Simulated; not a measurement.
**Data sheet: Rh (DFT)**

Rh:
```cif
data_Rh4
_chemical_formula_sum 'Rh4'
_space_group_name_H-M_alt 'Fm-3m'
_space_group_IT_number 225
_space_group_name_Hall '-F 4 2 3'
_cell_length_a 3.77998
_cell_length_b 3.77998
_cell_length_c 3.77998
_cell_angle_alpha 90.000
_cell_angle_beta 90.000
_cell_angle_gamma 90.000
loop_
_atom_site_label
_atom_site_type_symbol
_atom_site_symmetry_multiplicity
_atom_site_Wyckoff_symbol
_atom_site_fract_x
_atom_site_fract_y
_atom_site_fract_z
_atom_site_occupancy
Rh1 Rh 4 a 0.00000 0.00000 0.00000 1
```
(The calculation used a cell of 1 atom; values per cell refer to that cell.)

Space group Fm-3m (No. 225), fcc (Cu type); conventional cell a = b = c = 3.7800 Å, α = β = γ = 90.00°.

Method: PBEsol in a plane-wave PAW code. Geometry: relaxed at this level of theory. Other levels are named where they apply.

Cell and energy:

```
Quantity               Value
---------------  -----------
Volume per atom     13.50 Å³
Density          12.66 g/cm³
```

Electronic structure:

```
Quantity                                                                   Result
------------------------------------  -------------------------------------------
Electronic character                                            metallic (no gap)
Density of states at the Fermi level  1.2 states/eV per atom (mean over ±0.08 eV)
```

Mechanics:

```
Item                                                                          Result
--------------------------------------------  --------------------------------------
Bulk modulus (Birch–Murnaghan fit)                                           295 GPa
Pressure derivative B′                                                           5.1
Elastic constants (relaxed ions, GPa)                C11 = 468, C12 = 209, C44 = 210
Mechanical stability                          stable (all eigenvalues of C positive)
Hill bulk and shear moduli                                           295 and 173 GPa
Young's modulus                                                              434 GPa
Poisson's ratio                                                                 0.25
Debye temperature from the elastic constants                                   513 K
```

Measured values beside these (the calculation is for a static lattice, so differences also hold thermal and zero-point effects unless the basis says static lattice):

```tsv
quantity	measured	PBEsol	basis and source
a (Å)	3.794	3.780	static lattice; 0 K; static lattice: zero-point anharmonic expansion removed; as given in Daniel Mejia-Rodriguez, S. B. Trickey, Physical review. B. (2018), arXiv:1807.09216
B₀ (GPa)	271	295	static lattice; 0 K; corrected for temperature and zero-point phonon effects; as given in H. Levämäki, M. P. J. Punkkinen, K. Kokko et al., Physical Review B (2014), arXiv:1402.3671
C11 (GPa)	413	468	temperature not stated; as given in Michael J. Mehl, Dimitrios A. Papaconstantopoulos, Physical review. B, Condensed matter (1996), arXiv:mtrl-th/9602003
C12 (GPa)	194	209	temperature not stated; as given in Michael J. Mehl, Dimitrios A. Papaconstantopoulos, Physical review. B, Condensed matter (1996), arXiv:mtrl-th/9602003
C44 (GPa)	184	210	temperature not stated; as given in Michael J. Mehl, Dimitrios A. Papaconstantopoulos, Physical review. B, Condensed matter (1996), arXiv:mtrl-th/9602003
```

The cell was relaxed with PBEsol under the symmetry of its start. No spin polarisation was allowed. As this level gives no gap, shear constants depend on the k-mesh and smearing (Fermi–Dirac, 0.1 eV here). On the denser mesh and wider smearing of the elastic run this cell carries a stress of 0.4 GPa. Spin–orbit coupling is left out wherever it is not named.

Potentials: the later of the program's two PAW sets.
